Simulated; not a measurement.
For rock-salt LiI, r²SCAN+SOC (PAW) gives:

- lattice parameter a = 6.021 Å
- bulk modulus = 20.7 GPa
- band gap at the measured cell = 4.66 eV

Q: What does HSE06 (plane waves, PAW) give for the same quantities?

A: 
- lattice constant a: 5.985 Å (falls by 0.6 %)
- bulk modulus: 20.6 GPa (hardly moves)
- band gap at the measured cell: 5.28 eV (goes up by 0.62 eV)

For comparison: bulk modulus 24 GPa (measured, 0 K, extrapolated to 0 K; as tabulated in Doll and Stoll (1998), arXiv:cond-mat/9801031); band gap 6.4 eV (measured, temperature not stated, no zero-point or thermal correction, our sources range from 6.10 to 6.40; as tabulated in Aguado et al. (1998), arXiv:cond-mat/9809176).

Changes are worked out from the printed values.

Unless a cell is named, each level is at its own relaxed cell (r²SCAN+SOC 27.29, HSE06 26.80 Å³/atom).

Spin–orbit coupling is included only where a level's name says +SOC; with heavier elements it mostly lowers gaps and can invert bands. Density-functional gaps are differences of (generalised) Kohn–Sham levels.

The program's density-functional and Hartree–Fock values are scalar-relativistic unless marked +SOC, with PAW data made under PBE.

The program is a first-principles code.
